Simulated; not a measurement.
# CHSi (doublet): r2SCAN, PBE0 over a scan of the distance Si1–C2, 6-31G, part 2 of 3

Gaussian basis; 6-31G, all electrons in the functionals. Earlier steps stand in the parts before.

## Step 12: r2SCAN, 5.842 Å

in.yaml reads:

```yaml
crystal:
  periodic: [false, false, false]
  atoms:
    - {symbol: Si, position_ang: [0.000000, 0.000000, 4.254474]}
    - {symbol: C, position_ang: [0.000000, 0.000000, -1.587526]}
    - {symbol: H, position_ang: [0.000000, 0.000000, -2.666949]}
basis:
  gaussian: {orbitals: 6-31G}
magnetization: {spin_polarized: true, initial_magnetization: 1}
hamiltonian: {xc: {name: r2SCAN}}
output: {forces: true}
```

On the command line:

```bash
$ dft run in.yaml --threads 1 --pin off --events-out ev --progress --plain --max-ram 2393MiB
```

The log of the run:

```text
Functional definition: r2SCAN
  name "r2SCAN"
  cite "Furness, Kaplan, Ning, Perdew & Sun, J. Phys. Chem. Lett. 11, 8208 (2020) doi:10.1021/acs.jpclett.0c02405"
  cite "Furness, Kaplan, Ning, Perdew & Sun, J. Phys. Chem. Lett. 11, 9248 (2020) doi:10.1021/acs.jpclett.0c03077"
  parent r2scan
  parameter k0 = 0.174
  parameter k1 = 0.065
  parameter a1 = 4.9479
  exchange = r2scan_x(k0 = k0, k1 = k1, a1 = a1)
  correlation = r2scan_c
299 factors; integrals over basis functions are off by at most 3.2e-4 eV
mean field evaluation 1: about -8881.3407 eV, gradient 4.3e1 eV
mean field evaluation 2: about -8636.9352 eV, gradient 5.8e1 eV
mean field evaluation 4: about -8829.3453 eV, gradient 4.1e1 eV
mean field evaluation 8: about -8907.2759 eV, gradient 1.5e1 eV
mean field evaluation 16: about -8918.3529 eV, gradient 2.9e0 eV
mean field evaluation 32: about -8918.6400 eV, gradient 2.3e-2 eV
mean field evaluation 64: about -8918.5299 eV, gradient 1.3e-5 eV
mean field evaluation 96: about -8918.5601 eV, gradient 7.5e-5 eV
mean field evaluation 128: about -8918.5634 eV, gradient 1.1e-3 eV
mean field evaluation 160: about -8918.6239 eV, gradient 4.2e-1 eV
mean field evaluation 192: about -8918.6392 eV, gradient 9.1e-2 eV
mean field evaluation 224: about -8918.6405 eV, gradient 5.7e-3 eV
mean field -8918.63987692 eV, -327.7539702056 hartree, gradient 4.7e-8 eV, S^2 2.090314; 13 other end points of the search recorded, 0 dependent functions left out
the calculation of the forces begins
reference -8918.63988815 eV, -327.7539706183 hartree; 11, 10 occupied and 13, 14 virtual orbitals, 299 factors
WARN: the results are in doubt because the forces break the atoms' symmetry
Total energy: -8918.63988815 eV, -327.7539706183 hartree
Atom 0 at     0.000000     0.000000     4.254474 Å, force    -0.000124     0.000072    -0.010935 eV/Å
Atom 1 at     0.000000     0.000000    -1.587526 Å, force     0.000729    -0.000591     1.710320 eV/Å
Atom 2 at     0.000000     0.000000    -2.666949 Å, force    -0.000606     0.000519    -1.699385 eV/Å
Dipole moment:     0.023734    -0.011761    -0.310089 e Å
In doubt: the forces break the atoms' symmetry
```

Run time: 13 s. Hardware: 1 thread of Intel Xeon Platinum 8488C, shared host.

From the report: ⟨S²⟩ of the determinant 2.090 (pure doublet: 0.75). The determinant is far from a pure spin state, so its energy mixes those of several spin states (harmless only where they are near-degenerate, as at dissociation). Mind the lines of doubt at the end of the log.

From 1.683 Å: +124.1 kcal/mol.

## Step 13: PBE0, 1.356 Å

in.yaml reads:

```yaml
crystal:
  periodic: [false, false, false]
  atoms:
    - {symbol: Si, position_ang: [0.000000, 0.000000, 1.263808]}
    - {symbol: C, position_ang: [0.000000, 0.000000, -0.092192]}
    - {symbol: H, position_ang: [0.000000, 0.000000, -1.171615]}
basis:
  gaussian: {orbitals: 6-31G}
magnetization: {spin_polarized: true, initial_magnetization: 1}
hamiltonian: {xc: {name: PBE0}}
output: {orbitals: {seedname: orbitals}}
```

Same command.

The log of the run, cut to the lines that bear on the results:

```text
Functional definition: PBE0
  name "PBE0"
  cite "Adamo & Barone, J. Chem. Phys. 110, 6158 (1999) doi:10.1063/1.478522"
  cite "Perdew, Burke & Ernzerhof, Phys. Rev. Lett. 77, 3865 (1996) doi:10.1103/PhysRevLett.77.3865"
  parent pbe
[...]
300 factors; integrals over basis functions are off by at most 2.3e-4 eV
[...]
mean field -8916.65268253 eV, -327.6809421588 hartree, gradient 1.5e-6 eV, S^2 0.773755; 1 other end points of the search recorded, 0 dependent functions left out
reference -8916.65270099 eV, -327.6809428371 hartree; 11, 10 occupied and 13, 14 virtual orbitals, 300 factors
Total energy: -8916.65270099 eV, -327.6809428371 hartree
```

Wall time 0.81 s (1 thread of Intel Xeon Platinum 8488C, shared host).

From the report: ⟨S²⟩ of the determinant 0.774 (pure doublet: 0.75).

The fields below are evaluated on a grid from the run's orbitals.

Frontier orbitals at PBE0/6-31G (alpha spin), with the share of their density that lies nearest to each atom:

| orbital | energy (eV) | lies on |
| --- | --- | --- |
| HOMO | -7.58 | C2 52 %; Si1 44 % |
| LUMO | 0.07 | Si1 56 %; C2 36 %; H3 7 % |

ELF in a plane through or near 3 of the atoms.

Values, 10 rows by 14 columns:
```
0.00 0.00 0.00 0.00 0.00 0.00 0.01 0.02 0.03 0.04 0.03 0.01 0.00 0.00
0.00 0.00 0.00 0.00 0.00 0.04 0.15 0.27 0.37 0.40 0.36 0.20 0.03 0.00
0.00 0.00 0.00 0.01 0.05 0.17 0.40 0.54 0.65 0.69 0.65 0.51 0.19 0.01
0.00 0.00 0.01 0.28 0.59 0.55 0.66 0.77 0.80 0.60 0.75 0.75 0.49 0.08
0.00 0.00 0.10 0.83 1.00 0.96 0.47 0.47 0.37 0.63 0.16 0.79 0.65 0.17
0.00 0.00 0.14 0.89 1.00 0.99 0.39 0.59 0.29 0.53 0.23 0.78 0.67 0.19
0.00 0.00 0.05 0.62 0.92 0.82 0.70 0.79 0.68 0.16 0.43 0.79 0.59 0.13
0.00 0.00 0.00 0.07 0.21 0.32 0.55 0.68 0.76 0.76 0.76 0.66 0.35 0.04
0.00 0.00 0.00 0.00 0.03 0.11 0.32 0.46 0.57 0.61 0.57 0.41 0.12 0.01
0.00 0.00 0.00 0.00 0.00 0.01 0.04 0.09 0.15 0.17 0.14 0.05 0.00 0.00
```
The map spans 7.7 Å across and 5.2 Å up, centred on the molecule. Atoms in the plane (x, y in Å): Si1 (1.3, 0.0), C2 (-0.1, 0.0), H3 (-1.2, 0.0).

On the surface of density 0.002 e/bohr³ the electrostatic potential runs from -0.87 V near C2 to 1.45 V near Si1.

The spin density lies nearest to Si1 81 %; C2 16 % (both signs).

## Step 14: PBE0, 1.536 Å

in.yaml reads:

```yaml
crystal:
  periodic: [false, false, false]
  atoms:
    - {symbol: Si, position_ang: [0.000000, 0.000000, 1.383808]}
    - {symbol: C, position_ang: [0.000000, 0.000000, -0.152192]}
    - {symbol: H, position_ang: [0.000000, 0.000000, -1.231615]}
basis:
  gaussian: {orbitals: 6-31G}
magnetization: {spin_polarized: true, initial_magnetization: 1}
hamiltonian: {xc: {name: PBE0}}
output: {orbitals: {seedname: orbitals}}
```

The command is unchanged.

The log of the run, cut to the lines that bear on the results:

```text
Functional definition: PBE0
  name "PBE0"
  cite "Adamo & Barone, J. Chem. Phys. 110, 6158 (1999) doi:10.1063/1.478522"
  cite "Perdew, Burke & Ernzerhof, Phys. Rev. Lett. 77, 3865 (1996) doi:10.1103/PhysRevLett.77.3865"
  parent pbe
[...]
299 factors; integrals over basis functions are off by at most 2.3e-4 eV
[...]
mean field -8919.93402599 eV, -327.8015293067 hartree, gradient 1.3e-5 eV, S^2 0.754501; 5 other end points of the search recorded, 0 dependent functions left out
reference -8919.93404313 eV, -327.8015299364 hartree; 11, 10 occupied and 13, 14 virtual orbitals, 299 factors
Total energy: -8919.93404313 eV, -327.8015299364 hartree
```

Run time: 1.8 s. Hardware: 1 thread of Intel Xeon Platinum 8488C, shared host.

From the report: ⟨S²⟩ of the determinant 0.755 (pure doublet: 0.75).

## Step 15: PBE0, 1.683 Å

in.yaml reads:

```yaml
crystal:
  periodic: [false, false, false]
  atoms:
    - {symbol: Si, position_ang: [0.000000, 0.000000, 1.481442]}
    - {symbol: C, position_ang: [0.000000, 0.000000, -0.201009]}
    - {symbol: H, position_ang: [0.000000, 0.000000, -1.280432]}
basis:
  gaussian: {orbitals: 6-31G}
magnetization: {spin_polarized: true, initial_magnetization: 1}
hamiltonian: {xc: {name: PBE0}}
output: {orbitals: {seedname: orbitals}}
```

Launched as before.

The log of the run, cut to the lines that bear on the results:

```text
Functional definition: PBE0
  name "PBE0"
  cite "Adamo & Barone, J. Chem. Phys. 110, 6158 (1999) doi:10.1063/1.478522"
  cite "Perdew, Burke & Ernzerhof, Phys. Rev. Lett. 77, 3865 (1996) doi:10.1103/PhysRevLett.77.3865"
  parent pbe
[...]
299 factors; integrals over basis functions are off by at most 2.4e-4 eV
[...]
mean field -8920.69771650 eV, -327.8295944155 hartree, gradient 4.1e-5 eV, S^2 0.759779; 1 other end points of the search recorded, 0 dependent functions left out
reference -8920.69773348 eV, -327.8295950393 hartree; 11, 10 occupied and 13, 14 virtual orbitals, 299 factors
Total energy: -8920.69773348 eV, -327.8295950393 hartree
```

Run time: 0.6 s. Hardware: 1 thread of Intel Xeon Platinum 8488C, shared host.

From the report: ⟨S²⟩ of the determinant 0.760 (pure doublet: 0.75).

## Step 16: PBE0, 1.888 Å

in.yaml reads:

```yaml
crystal:
  periodic: [false, false, false]
  atoms:
    - {symbol: Si, position_ang: [0.000000, 0.000000, 1.618474]}
    - {symbol: C, position_ang: [0.000000, 0.000000, -0.269526]}
    - {symbol: H, position_ang: [0.000000, 0.000000, -1.348949]}
basis:
  gaussian: {orbitals: 6-31G}
magnetization: {spin_polarized: true, initial_magnetization: 1}
hamiltonian: {xc: {name: PBE0}}
output: {orbitals: {seedname: orbitals}}
```

The command is unchanged.

The log of the run, cut to the lines that bear on the results:

```text
Functional definition: PBE0
  name "PBE0"
  cite "Adamo & Barone, J. Chem. Phys. 110, 6158 (1999) doi:10.1063/1.478522"
  cite "Perdew, Burke & Ernzerhof, Phys. Rev. Lett. 77, 3865 (1996) doi:10.1103/PhysRevLett.77.3865"
  parent pbe
[...]
299 factors; integrals over basis functions are off by at most 2.6e-4 eV
[...]
mean field -8920.38938952 eV, -327.8182636076 hartree, gradient 8.1e-6 eV, S^2 0.837529; 2 other end points of the search recorded, 0 dependent functions left out
reference -8920.38940652 eV, -327.8182642325 hartree; 11, 10 occupied and 13, 14 virtual orbitals, 299 factors
Total energy: -8920.38940652 eV, -327.8182642325 hartree
```

It took 0.75 s on 1 thread of Intel Xeon Platinum 8488C, shared host.

From the report: ⟨S²⟩ of the determinant 0.838 (pure doublet: 0.75).

From 1.683 Å: +7.1 kcal/mol.

The fields below are evaluated on a grid from the run's orbitals.

Frontier orbitals at PBE0/6-31G (alpha spin), with the share of their density that lies nearest to each atom:

| orbital | energy (eV) | lies on |
| --- | --- | --- |
| HOMO | -6.73 | C2 68 %; Si1 25 %; H3 7 % |
| LUMO | -2.05 | Si1 72 %; C2 24 % |

ELF in a plane through or near 3 of the atoms.

Ten even steps from '0' (0.00) to '9' (1.00):
```
0000000000000000000000000000
0000000000000000000000000000
0000000000000000000122210000
0000000000011111012345541000
0000000000012221112466652000
0000000111223443224678875200
0000003455445565433579987410
0000026899865677510038998520
0000048999972368614515998630
0000159999961548537832998730
0000169999963748536732998730
0000058999971268615614998630
0000026898865677511138998520
0000003455445565433578987410
0000000111223443224678875200
0000000000012221112466652000
0000000000011111012345541000
0000000000000000000122210000
0000000000000000000000000000
0000000000000000000000000000
```
The map spans 8.4 Å across and 5.2 Å up, centred on the molecule. Atoms in the plane (x, y in Å): Si1 (1.6, 0.0), C2 (-0.3, 0.0), H3 (-1.3, 0.0).

log10 of the density (e/Å³) in the same plane.

Ten even steps from '0' (-4.0) to '9' (1.7):
```
0000000000001111112221111000
0000000001112222222222221100
0000000112223333333333322110
0000001122333443344444332211
0000011223344444444444433211
0000012334445555555555443221
0000123344555655555555544322
0000123455666666666666554322
0000234566677776678876654332
0000234567778877689986654332
0000234567778977689986654332
0000234566677776678876654332
0000123455666666666666554322
0000123344556665555555544322
0000012334445555555555443221
0000011223344444444444433211
0000001122333444444444332211
0000000112223333333333322110
0000000001112222222222221100
0000000000001111111221110000
```
The map spans 8.4 Å across and 5.2 Å up, centred on the molecule. Atoms in the plane (x, y in Å): Si1 (1.6, 0.0), C2 (-0.3, 0.0), H3 (-1.3, 0.0).

On the surface of density 0.002 e/bohr³ the electrostatic potential runs from -0.78 V near C2 to 1.54 V near Si1.

The spin density lies nearest to C2 69 %; Si1 23 % (both signs); H3 8 %.

## Step 17: PBE0, 2.046 Å

in.yaml reads:

```yaml
crystal:
  periodic: [false, false, false]
  atoms:
    - {symbol: Si, position_ang: [0.000000, 0.000000, 1.723808]}
    - {symbol: C, position_ang: [0.000000, 0.000000, -0.322192]}
    - {symbol: H, position_ang: [0.000000, 0.000000, -1.401615]}
basis:
  gaussian: {orbitals: 6-31G}
magnetization: {spin_polarized: true, initial_magnetization: 1}
hamiltonian: {xc: {name: PBE0}}
output: {forces: true, orbitals: {seedname: orbitals}}
```

Launched as before.

The log of the run:

```text
Functional definition: PBE0
  name "PBE0"
  cite "Adamo & Barone, J. Chem. Phys. 110, 6158 (1999) doi:10.1063/1.478522"
  cite "Perdew, Burke & Ernzerhof, Phys. Rev. Lett. 77, 3865 (1996) doi:10.1103/PhysRevLett.77.3865"
  parent pbe
  parameter a = 0.25
  parameter kappa = 0.804
  parameter beta = 0.06672455060314922
  exchange = (1 - a)*pbe_x(kappa = kappa, mu = beta*pi^2/3) + a*exact_x
  correlation = pbe_c(beta = beta)
299 factors; integrals over basis functions are off by at most 2.7e-4 eV
mean field evaluation 1: about -8914.4520 eV, gradient 2.7e1 eV
mean field evaluation 2: about -8884.8007 eV, gradient 5.6e1 eV
mean field evaluation 4: about -8919.5770 eV, gradient 1.5e0 eV
mean field evaluation 8: about -8919.6605 eV, gradient 3.5e-1 eV
mean field evaluation 16: about -8919.7398 eV, gradient 1.5e-2 eV
mean field evaluation 32: about -8919.6792 eV, gradient 6.3e-1 eV
mean field -8919.73987018 eV, -327.7943942124 hartree, gradient 2.2e-5 eV, S^2 1.122749; 2 other end points of the search recorded, 0 dependent functions left out
the calculation of the forces begins
reference -8919.73988785 eV, -327.7943948616 hartree; 11, 10 occupied and 13, 14 virtual orbitals, 299 factors
Total energy: -8919.73988785 eV, -327.7943948616 hartree
Atom 0 at     0.000000     0.000000     1.723808 Å, force    -0.000000    -0.000000    -4.380855 eV/Å
Atom 1 at     0.000000     0.000000    -0.322192 Å, force     0.000000     0.000000     4.784456 eV/Å
Atom 2 at     0.000000     0.000000    -1.401615 Å, force    -0.000000    -0.000000    -0.403601 eV/Å
Dipole moment:    -0.000000     0.000000    -0.055419 e Å
```

Run time: 0.84 s. Hardware: 1 thread of Intel Xeon Platinum 8488C, shared host.

From the report: ⟨S²⟩ of the determinant 1.123 (pure doublet: 0.75).

From 1.683 Å: +22.1 kcal/mol.

## Step 18: PBE0, 2.320 Å

in.yaml reads:

```yaml
crystal:
  periodic: [false, false, false]
  atoms:
    - {symbol: Si, position_ang: [0.000000, 0.000000, -1.906474]}
    - {symbol: C, position_ang: [0.000000, 0.000000, 0.413526]}
    - {symbol: H, position_ang: [0.000000, 0.000000, 1.492949]}
basis:
  gaussian: {orbitals: 6-31G}
magnetization: {spin_polarized: true, initial_magnetization: 1}
hamiltonian: {xc: {name: PBE0}}
output: {orbitals: {seedname: orbitals}}
```

Same command.

The log of the run, cut to the lines that bear on the results:

```text
Functional definition: PBE0
  name "PBE0"
  cite "Adamo & Barone, J. Chem. Phys. 110, 6158 (1999) doi:10.1063/1.478522"
  cite "Perdew, Burke & Ernzerhof, Phys. Rev. Lett. 77, 3865 (1996) doi:10.1103/PhysRevLett.77.3865"
  parent pbe
[...]
299 factors; integrals over basis functions are off by at most 2.8e-4 eV
[...]
mean field -8918.54594397 eV, -327.7505182332 hartree, gradient 1.3e-5 eV, S^2 1.478832; 7 other end points of the search recorded, 0 dependent functions left out
reference -8918.54596238 eV, -327.7505189099 hartree; 11, 10 occupied and 13, 14 virtual orbitals, 299 factors
Total energy: -8918.54596238 eV, -327.7505189099 hartree
```

It took 1.5 s on 1 thread of Intel Xeon Platinum 8488C, shared host.

From the report: ⟨S²⟩ of the determinant 1.479 (pure doublet: 0.75). The determinant is far from a pure spin state, so its energy mixes those of several spin states (harmless only where they are near-degenerate, as at dissociation).

From 1.683 Å: +49.6 kcal/mol.

## Step 19: PBE0, 2.663 Å

in.yaml reads:

```yaml
crystal:
  periodic: [false, false, false]
  atoms:
    - {symbol: Si, position_ang: [0.000000, 0.000000, 2.135141]}
    - {symbol: C, position_ang: [0.000000, 0.000000, -0.527859]}
    - {symbol: H, position_ang: [0.000000, 0.000000, -1.607282]}
basis:
  gaussian: {orbitals: 6-31G}
magnetization: {spin_polarized: true, initial_magnetization: 1}
hamiltonian: {xc: {name: PBE0}}
output: {forces: true, orbitals: {seedname: orbitals}}
```

The command is unchanged.

The log of the run:

```text
Functional definition: PBE0
  name "PBE0"
  cite "Adamo & Barone, J. Chem. Phys. 110, 6158 (1999) doi:10.1063/1.478522"
  cite "Perdew, Burke & Ernzerhof, Phys. Rev. Lett. 77, 3865 (1996) doi:10.1103/PhysRevLett.77.3865"
  parent pbe
  parameter a = 0.25
  parameter kappa = 0.804
  parameter beta = 0.06672455060314922
  exchange = (1 - a)*pbe_x(kappa = kappa, mu = beta*pi^2/3) + a*exact_x
  correlation = pbe_c(beta = beta)
299 factors; integrals over basis functions are off by at most 3.0e-4 eV
mean field evaluation 1: about -8902.3220 eV, gradient 3.8e1 eV
mean field evaluation 2: about -8786.0838 eV, gradient 6.9e1 eV
mean field evaluation 4: about -8916.5275 eV, gradient 3.9e0 eV
mean field evaluation 8: about -8917.1639 eV, gradient 2.1e0 eV
mean field evaluation 16: about -8917.2281 eV, gradient 1.9e-3 eV
mean field evaluation 32: about -8916.9476 eV, gradient 8.3e-3 eV
mean field evaluation 64: about -8916.9476 eV, gradient 2.6e-4 eV
mean field -8917.22810095 eV, -327.7020883958 hartree, gradient 1.7e-5 eV, S^2 1.701713; 9 other end points of the search recorded, 0 dependent functions left out
the calculation of the forces begins
reference -8917.22811995 eV, -327.7020890939 hartree; 11, 10 occupied and 13, 14 virtual orbitals, 299 factors
Total energy: -8917.22811995 eV, -327.7020890939 hartree
Atom 0 at     0.000000     0.000000     2.135141 Å, force    -0.000000     0.000000    -3.416539 eV/Å
Atom 1 at     0.000000     0.000000    -0.527859 Å, force     0.000000    -0.000000     4.200606 eV/Å
Atom 2 at     0.000000     0.000000    -1.607282 Å, force    -0.000000     0.000000    -0.784067 eV/Å
Dipole moment:     0.000000     0.000000     0.295866 e Å
```

Run time: 1.5 s. Hardware: 1 thread of Intel Xeon Platinum 8488C, shared host.

From the report: ⟨S²⟩ of the determinant 1.702 (pure doublet: 0.75). The determinant is far from a pure spin state, so its energy mixes those of several spin states (harmless only where they are near-degenerate, as at dissociation).

From 1.683 Å: +80.0 kcal/mol.

## Step 20: PBE0, 3.058 Å

in.yaml reads:

```yaml
crystal:
  periodic: [false, false, false]
  atoms:
    - {symbol: Si, position_ang: [0.000000, 0.000000, 2.398474]}
    - {symbol: C, position_ang: [0.000000, 0.000000, -0.659526]}
    - {symbol: H, position_ang: [0.000000, 0.000000, -1.738949]}
basis:
  gaussian: {orbitals: 6-31G}
magnetization: {spin_polarized: true, initial_magnetization: 1}
hamiltonian: {xc: {name: PBE0}}
output: {forces: true, orbitals: {seedname: orbitals}}
```

Same command.

The log of the run:

```text
Functional definition: PBE0
  name "PBE0"
  cite "Adamo & Barone, J. Chem. Phys. 110, 6158 (1999) doi:10.1063/1.478522"
  cite "Perdew, Burke & Ernzerhof, Phys. Rev. Lett. 77, 3865 (1996) doi:10.1103/PhysRevLett.77.3865"
  parent pbe
  parameter a = 0.25
  parameter kappa = 0.804
  parameter beta = 0.06672455060314922
  exchange = (1 - a)*pbe_x(kappa = kappa, mu = beta*pi^2/3) + a*exact_x
  correlation = pbe_c(beta = beta)
299 factors; integrals over basis functions are off by at most 3.1e-4 eV
mean field evaluation 1: about -8894.4863 eV, gradient 4.0e1 eV
mean field evaluation 2: about -8764.3100 eV, gradient 6.6e1 eV
mean field evaluation 4: about -8912.8891 eV, gradient 1.5e1 eV
mean field evaluation 8: about -8914.5195 eV, gradient 9.4e0 eV
mean field evaluation 16: about -8915.7435 eV, gradient 3.9e0 eV
mean field evaluation 32: about -8916.1183 eV, gradient 1.8e-1 eV
mean field evaluation 64: about -8915.4441 eV, gradient 4.2e0 eV
mean field evaluation 96: about -8916.1329 eV, gradient 1.7e-5 eV
mean field -8916.13285621 eV, -327.6618388937 hartree, gradient 1.7e-5 eV, S^2 2.094927; 9 other end points of the search recorded, 0 dependent functions left out
the calculation of the forces begins
reference -8916.13287629 eV, -327.6618396316 hartree; 11, 10 occupied and 13, 14 virtual orbitals, 299 factors
Total energy: -8916.13287629 eV, -327.6618396316 hartree
Atom 0 at     0.000000     0.000000     2.398474 Å, force     0.000000     0.000000    -2.006732 eV/Å
Atom 1 at     0.000000     0.000000    -0.659526 Å, force    -0.000000     0.000000     2.694976 eV/Å
Atom 2 at     0.000000     0.000000    -1.738949 Å, force     0.000000    -0.000000    -0.688244 eV/Å
Dipole moment:     0.000000     0.000000     0.452624 e Å
```

It took 1.7 s on 1 thread of Intel Xeon Platinum 8488C, shared host.

From the report: ⟨S²⟩ of the determinant 2.095 (pure doublet: 0.75). The determinant is far from a pure spin state, so its energy mixes those of several spin states (harmless only where they are near-degenerate, as at dissociation).

From 1.683 Å: +105.3 kcal/mol.

(Continued in part 3 of 3.)
